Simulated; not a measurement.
fcc Cu was calculated with PBEsol-D3(BJ) (plane waves, PAW).

Settings: plane-wave cutoff 520 eV, 26×26×26 k mesh, Fermi–Dirac smearing 0.05 eV, no spin polarisation, scalar-relativistic PAW data made under PBE.

Pressure at four volumes; x = ln(V/10.793 Å³). One pressure is withheld.

```
V (Å³/atom)        x  P (GPa)
-----------  -------  -------
10.145       -0.0619        ?
10.361       -0.0408     9.02
10.793        0.0000     0.26
11.440        0.0582    -9.51
```

### Question
Pass a parabola P(x) through the three rows shown, estimate the bulk modulus and its pressure derivative near zero pressure, and predict the withheld pressure.

### Answer
Slopes between the rows: (0.26 − (9.02))/(0.0000 − (-0.0408)) = -214.71 and (-9.51 − (0.26))/(0.0582 − (0.0000)) = -167.87 GPa. Their difference over the span 0.0990 is c = 46.84/0.0990 = 473.1 GPa, so P(x) = 9.02 + (-214.71)(x − (-0.0408)) + 473.1 (x − (-0.0408))(x − (0.0000)). At the middle row B = −dP/dx = −[-214.71 + 473.1 × 0.0408] = 195.4 GPa, and B′ = dB/dP = 2c/B = 4.8. At x = -0.0619 the parabola gives 14.17 GPa; the run gives 14.24 GPa. The Birch–Murnaghan fit to the energies at all volumes has B0 = 193 GPa and B′ = 5.0.

Measured, for comparison: bulk modulus 144 GPa (0 K value with the zero-point phonon effect removed, sources range from 140 to 145; as tabulated in Mejia-Rodriguez and Trickey (2018), arXiv:1807.09216). Computed less measured: bulk modulus +34 % (+33 % to +38 % over the range).

The program is a quantum-chemistry and plane-wave code.
